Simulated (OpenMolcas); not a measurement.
# C6H6 (fulvene) at BMK/def2-SVPD (RICD fitting)

Aim: the energy change on altering one bond length of C6H6 (fulvene) at BMK/def2-SVPD (RICD fitting), from 2 runs. 

The results are computed with OpenMolcas 26.06.

**Experimental background.**

From NIST CCCBDB, for the gas: dipole moment 0.42 D.

The results are compared with them further down.

**1. The molecule**

C6H6 has 12 atoms, charge 0, and is taken as a singlet. As SMILES, `C=C1C=CC=C1`. The coordinates come from a PBE0-D4/def2-TZVP relaxation.

Bond lengths: C1–C2 1.336 Å, C2–C3 1.465 Å, C3–C4 1.346 Å, C4–C5 1.466 Å, C2–C6 1.465 Å, C5–C6 1.346 Å, C1–H7 1.084 Å, C1–H8 1.084 Å, C3–H9 1.081 Å, C4–H10 1.082 Å, C5–H11 1.082 Å, C6–H12 1.081 Å. Some angles: C1–C2–C3 126.8°, C1–C2–C6 126.8°, C3–C2–C6 106.3°, C2–C3–C4 107.8°, C3–C4–C5 109.0°, C4–C5–C6 109.0°, C2–C6–C5 107.8°, C2–C1–H7 121.3°, C2–C1–H8 121.3°, C2–C3–H9 124.6°.

**2. A single-point energy at BMK/def2-SVPD (RICD fitting)**

Input file job.inp:

```
* C6H6 Kohn-Sham DFT
>>> EXPORT MOLCAS_PRINT=2

&GATEWAY
 BasLib=$CurrDir
 Coord
 12
 angstrom
 C       -0.818100      -1.597600       0.906600
 C       -0.269900      -0.537800       0.305500
 C        0.652900       0.430400       0.902600
 C        0.964800       1.337500      -0.041700
 C        0.261500       0.997400      -1.282700
 C       -0.471600      -0.113400      -1.081700
 H       -1.493400      -2.259800       0.376500
 H       -0.605400      -1.830200       1.944100
 H        1.002400       0.394600       1.924400
 H        1.624900       2.186300       0.076600
 H        0.333200       1.561600      -2.202900
 H       -1.104400      -0.624200      -1.793300
 Basis=def2-SVPD
 Group=NoSym
 RICD

&SEWARD

&SCF
 KSDFT=2
 1.0 HYB_MGGA_X_BMK
 1.0 GGA_C_BMK
 PrOrbitals=1 1
```

The basis set def2-SVPD is read from a file made from the Basis Set Exchange's data (not shown).

The run is started by

```
$ export MOLCAS_MEM=1860
$ pymolcas job.inp > job.log
```

The log of the run:

```text
--- Start Module: gateway ---
[...]
--- Stop Module: gateway /rc=_RC_ALL_IS_WELL_ ---
--- Start Module: seward ---
[...]
      Basis functions          168
--- Stop Module: seward /rc=_RC_ALL_IS_WELL_ ---
[...]
--- Start Module: scf ---
[...]
       Convergence after  12 Iterations
[...]
::    Total KS-DFT energy                            -231.8522386012
[...]
      Total spin, S                                     0.0000000000
[...]
      Total electronic charge=   42.000000
      Total            charge=   -0.000000
[...]
      Dipole Moment (debye):
      Origin of the operator (angstrom)=    0.0460    0.0720   -0.0406
                   X= -2.6298E-01               Y= -5.0891E-01               Z=  2.8840E-01           Total=  6.4134E-01
      Quadrupole Moment (debye*angstrom):
[...]
--- Stop Module: scf /rc=_RC_ALL_IS_WELL_ ---
[...]
```

Wall time 43 s (1 thread of Arm Neoverse V2, shared host); peak memory 0.13 GiB.

**3. The distorted shape at the same level**

Input file job.input:

```
&GATEWAY
  BasLib=$CurrDir
  Coord
  12
  angstrom
  C       -0.810930      -1.541183       0.814584
  C       -0.262730      -0.481383       0.213484
  C        0.660070       0.486817       0.810584
  C        0.971970       1.393917      -0.133716
  C        0.268670       1.053817      -1.374716
  C       -0.464430      -0.056983      -1.173716
  H       -1.486230      -2.203383       0.284484
  H       -0.598230      -1.773783       1.852084
  H        1.009570       0.451017       1.832384
  H        1.632070       2.242717      -0.015416
  H        0.333200       1.561600      -2.202900
  H       -1.097230      -0.567783      -1.885316
  Basis=def2-SVPD
  Group=NoSym
  RICD

&SEWARD

&SCF
  KSDFT=2
  1.0 HYB_MGGA_X_BMK
  1.0 GGA_C_BMK
  PrOrbitals=1 1
```

The basis set def2-SVPD is read from a file made from the Basis Set Exchange's data (not shown).

The run is started by

```
$ export MOLCAS_MEM=1860
$ pymolcas job.input > job.log
```

The log of the run:

```text
--- Start Module: gateway ---
[...]
--- Stop Module: gateway /rc=_RC_ALL_IS_WELL_ ---
--- Start Module: seward ---
[...]
      Basis functions          168
--- Stop Module: seward /rc=_RC_ALL_IS_WELL_ ---
[...]
--- Start Module: scf ---
[...]
       Convergence after  12 Iterations
[...]
::    Total KS-DFT energy                            -231.8410733010
[...]
      Total spin, S                                     0.0000000000
[...]
      Total electronic charge=   42.000000
      Total            charge=   -0.000000
[...]
      Dipole Moment (debye):
      Origin of the operator (angstrom)=    0.0531    0.1277   -0.1314
                   X= -2.6676E-01               Y= -5.0944E-01               Z=  2.7917E-01           Total=  6.3924E-01
      Quadrupole Moment (debye*angstrom):
[...]
--- Stop Module: scf /rc=_RC_ALL_IS_WELL_ ---
[...]
```

Wall time 45 s (1 thread of Arm Neoverse V2, shared host); peak memory 0.13 GiB.

**4. Summary of results**

At BMK/def2-SVPD (RICD fitting):

| quantity | value |
| --- | --- |
| first shape: total energy | -231.85224 Eh |
| first shape: dipole moment | 0.64 D |
| first shape: HOMO energy | -7.05 eV |
| first shape: LUMO energy | -1.35 eV |
| first shape: HOMO–LUMO gap | 5.70 eV |
| distorted shape: total energy | -231.84107 Eh |
| distorted shape: dipole moment | 0.64 D |
| distorted shape: HOMO energy | -7.05 eV |
| distorted shape: LUMO energy | -1.35 eV |
| distorted shape: HOMO–LUMO gap | 5.70 eV |
| energy change with the C5–H11 bond shortened from 1.082 to 0.974 Å | 0.304 eV |

With the C5–H11 bond shortened from 1.082 to 0.974 Å the energy rises by 0.30 eV (7.0 kcal/mol). The first shape isn't relaxed at this level, so the change isn't measured from a minimum. Mulliken charges (first shape) run from -0.63 on C2 to +0.57 on C1; in a basis this large or diffuse they mean little. The measured dipole moment is 0.42 D (NIST CCCBDB); the computed value is 0.22 D (53 %) too high.
